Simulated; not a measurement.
Question: CsPbBr₃ (cubic perovskite, Pm-3m) is relaxed with the unnamed program at the PBE level (PAW). What lattice parameters of the conventional cell result?

Answer: a = 5.999 Å.

Question: Is it a metal or does it have a gap at this level?

Answer: A gap of 1.78 eV, direct.

Measured, for comparison: a (Å) 5.874 [high temperature; as given in Roberto L. Moreira, Anderson Dias, Journal of Physics and Chemistry of Solids (2007), arXiv:cond-mat/0703451] against 5.999. The calculation is for a static lattice.

This is a known high-temperature phase of the composition, computed here at zero pressure and temperature. The PBE relaxation kept the symmetry of its start; whether a distortion lowers the energy is not shown. Spin–orbit coupling is left out wherever it is not named.

Potentials: the later of the program's two PAW sets.
